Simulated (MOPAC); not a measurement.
Input file for MOPAC: PM3 on CH4O (SMILES CO).

```
PM3 1SCF PRECISE CHARGE=0 THREADS=1
CH4O

C      0.35853575 1     0.16298579 1    -0.04924378 1
O      0.30316989 1    -1.01430710 1     0.74658696 1
H      0.23727688 1    -0.05768253 1    -1.11469419 1
H      1.34422351 1     0.59901340 1     0.10437426 1
H     -0.39573701 1     0.89756779 1     0.25229461 1
H     -0.56022166 1    -1.42439580 1     0.63417151 1
```

The log:

```
*******************************************************************************
 **                                                                           **
 **                              MOPAC v23.2.5                                **
 **                                                                           **
 *******************************************************************************
 ** MOPAC's Digital Object Identifier: https://doi.org/10.5281/zenodo.6511958 **
 **                                                                           **
 ** Please cite the open-source release paper for use of this MOPAC version:  **
 ** J. E. Moussa and J. J. P. Stewart (2026)                                  **
 ** MOPAC: An open-source semiempirical molecular orbital program             **
 ** J. Open Source Softw., 11(119), 8025, https://doi.org/10.21105/joss.08025 **
 *******************************************************************************

                              PM3 CALCULATION RESULTS

 *******************************************************************************
 *  PM3        - The PM3 Hamiltonian to be used
 *
 *
 *
 *                 CHARGE ON SYSTEM = 0
 *
 *
 *
 *  PRECISE    - TIGHTER CRITERIA TO BE USED
 *  1SCF       - DO 1 SCF AND THEN STOP
 *  THREADS=1  - MULTI-THREADING NOT USED
 *  T=         - A TIME OF 172800.0 SECONDS REQUESTED
 *  DUMP=N     - RESTART FILE WRITTEN EVERY 7200.0 SECONDS REQUESTED
 *******************************************************************************
PM3 1SCF PRECISE CHARGE=0 THREADS=1
 CH4O

   ATOM   CHEMICAL          X               Y               Z
  NUMBER   SYMBOL      (ANGSTROMS)     (ANGSTROMS)     (ANGSTROMS)

     1       C          0.35853575  *   0.16298579  *  -0.04924378  *
     2       O          0.30316989  *  -1.01430710  *   0.74658696  *
     3       H          0.23727688  *  -0.05768253  *  -1.11469419  *
     4       H          1.34422351  *   0.59901340  *   0.10437426  *
     5       H         -0.39573701  *   0.89756779  *   0.25229461  *
     6       H         -0.56022166  *  -1.42439580  *   0.63417151  *



          CARTESIAN COORDINATES

    NO.       ATOM           X           Y           Z

     1         C          0.3585      0.1630     -0.0492
     2         O          0.3032     -1.0143      0.7466
     3         H          0.2373     -0.0577     -1.1147
     4         H          1.3442      0.5990      0.1044
     5         H         -0.3957      0.8976      0.2523
     6         H         -0.5602     -1.4244      0.6342

  H: (PM3): J. J. P. STEWART, J. COMP. CHEM. 10, 209 (1989).
  C: (PM3): J. J. P. STEWART, J. COMP. CHEM. 10, 209 (1989).
  O: (PM3): J. J. P. STEWART, J. COMP. CHEM. 10, 209 (1989).

           Empirical Formula: C H4 O  =     6 atoms



      MOLECULAR POINT GROUP   :   Cs


      RHF CALCULATION, NO. OF DOUBLY OCCUPIED LEVELS = 7


 -------------------------------------------------------------------------------
 PM3 1SCF PRECISE CHARGE=0 THREADS=1
 CH4O



     1SCF WAS SPECIFIED, SO BFGS WAS NOT USED
     SCF FIELD WAS ACHIEVED


                              PM3 CALCULATION
                                                       MOPAC v23.2.5 Linux




          FINAL HEAT OF FORMATION =        -51.20435 KCAL/MOL =    -214.23898 KJ/MOL


          COSMO AREA              =         66.38 SQUARE ANGSTROMS
          COSMO VOLUME            =         47.51 CUBIC ANGSTROMS

          IONIZATION POTENTIAL    =         11.200684 EV
          HOMO LUMO ENERGIES (EV) =        -11.201  3.385
          NO. OF FILLED LEVELS    =          7
          MOLECULAR WEIGHT        =         32.0420         POINT GROUP:  Cs

          MOLECULAR DIMENSIONS (Angstroms)

            Atom       Atom       Distance
            H     6    H     4     2.82874
            O     2    H     5     1.84628
            H     3    O     2     1.56153


          SCF CALCULATIONS        =          1





   ATOM   CHEMICAL          X               Y               Z
  NUMBER   SYMBOL      (ANGSTROMS)     (ANGSTROMS)     (ANGSTROMS)

     1       C          0.35853575  *   0.16298579  *  -0.04924378  *
     2       O          0.30316989  *  -1.01430710  *   0.74658696  *
     3       H          0.23727688  *  -0.05768253  *  -1.11469419  *
     4       H          1.34422351  *   0.59901340  *   0.10437426  *
     5       H         -0.39573701  *   0.89756779  *   0.25229461  *
     6       H         -0.56022166  *  -1.42439580  *   0.63417151  *

                             CARTESIAN COORDINATES

   1    C        0.358535750     0.162985790    -0.049243780
   2    O        0.303169890    -1.014307100     0.746586960
   3    H        0.237276880    -0.057682530    -1.114694190
   4    H        1.344223510     0.599013400     0.104374260
   5    H       -0.395737010     0.897567790     0.252294610
   6    H       -0.560221660    -1.424395800     0.634171510


           Empirical Formula: C H4 O  =     6 atoms



      MOLECULAR POINT GROUP   :   Cs


                  EIGENVALUES
 -37.64278 -26.61482 -17.77315 -15.40804 -15.37424 -12.51596 -11.20068   3.38453
   3.84593   4.23188   4.39149   5.55059


              NET ATOMIC CHARGES AND DIPOLE CONTRIBUTIONS

  ATOM NO.   TYPE          CHARGE      No. of ELECS.   s-Pop       p-Pop
    1          C           0.070997        3.9290     1.12566     2.80335
    2          O          -0.314746        6.3147     1.81494     4.49980
    3          H           0.010017        0.9900     0.98998
    4          H           0.040718        0.9593     0.95928
    5          H           0.009877        0.9901     0.99012
    6          H           0.183137        0.8169     0.81686
 DIPOLE           X         Y         Z       TOTAL
 POINT-CHG.    -0.573     0.493    -0.609     0.971
 HYBRID        -0.559     0.020    -0.271     0.622
 SUM           -1.132     0.513    -0.880     1.523


          ATOMIC ORBITAL ELECTRON POPULATIONS

     Atom    s        px        py        pz
    1  C   1.12566   0.99571   0.87852   0.92912
    2  O   1.81494   1.40579   1.39767   1.69635
    3  H   0.98998
    4  H   0.95928
    5  H   0.99012
    6  H   0.81686

 **********************
 *                    *
 * JOB ENDED NORMALLY *
 *                    *
 **********************




 == MOPAC DONE ==
```

The run finished.

Cost: about 0.03 core-seconds (a rough figure).
